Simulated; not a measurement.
Band gap of rutile GeO₂: levels of theory against measurement

Reference value: 4.68 eV (measured, temperature not stated, not corrected to a static lattice, direct (forbidden), UV absorption; as tabulated in Mengle et al. (2019), arXiv:1905.10301).

| level (code) | value (eV) | difference (eV) |
|---|---|---|
| LDA+SOC | 1.81 (direct) | -2.87 |
| PBE+SOC | 1.91 (direct) | -2.77 |
| PBEsol+SOC | 1.85 (direct) | -2.83 |
| r²SCAN+SOC | 2.63 (direct) | -2.05 |
| HSE06+SOC | 3.86 (direct) | -0.82 |
| G0W0@PBE+SOC | 4.07 ± 0.006 | -0.61 |

Of these levels G0W0@PBE+SOC (-0.61 eV) comes nearest. Farthest off: LDA+SOC (-2.87 eV), PBE+SOC (-2.77 eV), PBEsol+SOC (-2.83 eV). Within 1 eV: HSE06+SOC, G0W0@PBE+SOC. All 6 levels lie below the reference.

Semilocal Kohn–Sham gaps run low as a rule, and all computed values are for a static lattice, while measured ones hold electron–phonon shifts unless said otherwise.  A ± on a computed value is a rough bar: the spread of its extrapolation, a floor set from checks against published values, or a statistical error. For G0W0@PBE+SOC it covers only the basis extrapolation and the last step in k mesh. The density-functional values are at a measured cell (atoms relaxed with PBEsol), the G0W0 value at a slightly different published cell with its published atom positions. Cutoffs and k meshes differ between the levels. The program's density-functional and Hartree–Fock values are scalar-relativistic unless marked +SOC, with PAW data made under PBE.

Differences are worked out from the printed values.

The program is an electronic-structure code.
